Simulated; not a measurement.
Property card for YN

YN:
Space group Fm-3m (No. 225); a = 4.8562 Å, b = 4.8562 Å, c = 4.8562 Å, α = 90.00°, β = 90.00°, γ = 90.00°

```
atom  site  symmetry       x       y       z
----  ----  --------  ------  ------  ------
Y       4a      m-3m  0.0000  0.0000  0.0000
N       4b      m-3m  0.5000  0.5000  0.5000
```
(The calculation used a cell of 2 atoms; values per cell refer to that cell.)

Space group Fm-3m (No. 225), rock salt; conventional cell a = b = c = 4.856 Å, α = β = γ = 90.00°.

Method: DFT-PBEsol with PAW potentials. The cell and atoms are relaxed at this level. Other levels are named where they apply.

Cell and energy:

| Property | Result |
|---|---|
| Volume per atom | 14.31 Å³ |
| Density | 5.97 g/cm³ |
| Formation energy from the elements (no fitted shifts) | -1842 meV/atom |

Electronic structure:

| Quantity | Result |
|---|---|
| Band gap | 0.07 eV (indirect) |
| Valence-band maximum | at Γ |
| Conduction-band minimum | at X (3 equivalent valleys) |
| Smallest direct gap on the standard path | 0.45 eV |
| Electron effective mass | 0.084, 0.084, 1.3 mₑ (principal values) |
| Hole effective mass, band 1 of 3 at the edge | 0.99 along [100], 0.99 along [110], 0.47 along [111] (mₑ) |
| Hole effective mass, band 2 of 3 at the edge | 0.99 along [100], 0.38 along [110], 0.47 along [111] (mₑ) |
| Hole effective mass, band 3 of 3 at the edge | 0.16 along [100], 0.22 along [110], 0.25 along [111] (mₑ) |
| HSE06 gap on the PBEsol cell | 1.05 eV |

Mechanics:

| Quantity | Result |
|---|---|
| Bulk modulus (Birch–Murnaghan fit) | 171 GPa |
| Pressure derivative B′ | 4.2 |

Measured values beside these (the calculation is for a static lattice, so differences also hold thermal and zero-point effects unless the basis says static lattice):

```tsv
quantity	measured	PBEsol	basis and source
a (Å)	4.877	4.856	temperature not stated; as given in G. Soto, M.G. Moreno-Armenta, A. Reyes-Serrato, Computational Materials Science (2007), arXiv:cond-mat/0703568
ΔH_f (eV/atom)	-1.55	-1.84	room temperature; 298 K; as given in Rico Friedrich, Stefano Curtarolo, The Journal of Chemical Physics (2024), arXiv:2310.18187
```

The PBEsol relaxation kept the symmetry of its start. The run is not spin-polarised. The references are the lowest solids computed at this level, not always the standard phases (solids in place of the gases). Spin–orbit coupling is left out wherever it is not named.

Potentials: the later of the program's two PAW sets.
